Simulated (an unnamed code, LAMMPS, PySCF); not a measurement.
## Rock-salt MgO: properties by level of theory

Reference values: lattice constant a 4.189 Å (measured, static lattice: zero-point anharmonic expansion removed; as tabulated in Mejia-Rodriguez and Trickey (2018), arXiv:1807.09216); bulk modulus 170 GPa (measured, 0 K value with the zero-point phonon effect removed; as tabulated in Mejia-Rodriguez and Trickey (2018), arXiv:1807.09216).

```json
[
 {"level (code)": "ionic model catlow1992 (shell model, LAMMPS)", "equilibrium lattice constant a (Å)": "4.242", "bulk modulus (GPa)": "211"},
 {"level (code)": "ionic model pedone2006 (rigid ions, LAMMPS)", "equilibrium lattice constant a (Å)": "4.240", "bulk modulus (GPa)": "168"},
 {"level (code)": "RPBE (unnamed code)", "equilibrium lattice constant a (Å)": "___", "bulk modulus (GPa)": "139"},
 {"level (code)": "LC-ωPBE (unnamed code)", "equilibrium lattice constant a (Å)": "4.202", "bulk modulus (GPa)": "170"},
 {"level (code)": "CCSD(T) (PySCF)", "equilibrium lattice constant a (Å)": "4.240", "bulk modulus (GPa)": "155"}
]
```

Q: Some entries are withheld; supply them.

A: 
- RPBE (unnamed code), equilibrium lattice constant a (Å): 4.299

Differences from the reference values (errors of the level alone only where the reference is corrected to a static lattice):

| level | lattice constant a (%) | bulk modulus (%) |
|---|---|---|
| ionic model catlow1992 | +1.27 | +24 |
| ionic model pedone2006 | +1.22 | -1.2 |
| RPBE | +2.63 | -18.2 |
| LC-ωPBE | +0.31 | 0.0 |
| CCSD(T) | +1.22 | -8.8 |

Nearest: lattice constant a, LC-ωPBE; bulk modulus, LC-ωPBE or ionic model pedone2006.

Empirical potentials (ionic model catlow1992, ionic model pedone2006) are fitted to chosen data: where that held the value shown, agreement is built in, and what lay outside the fit can be far off.

The unnamed code's density-functional and Hartree–Fock values are scalar-relativistic unless marked +SOC, with PAW data made under PBE.

Differences are worked out from the printed values.

The CCSD(T) values are extrapolated in k-mesh, basis and local threshold and are uncertain by at least 0.02 Å and 3 %, so their differences from the reference are not the error of the level alone.

Static lattice: no zero-point or thermal effects.
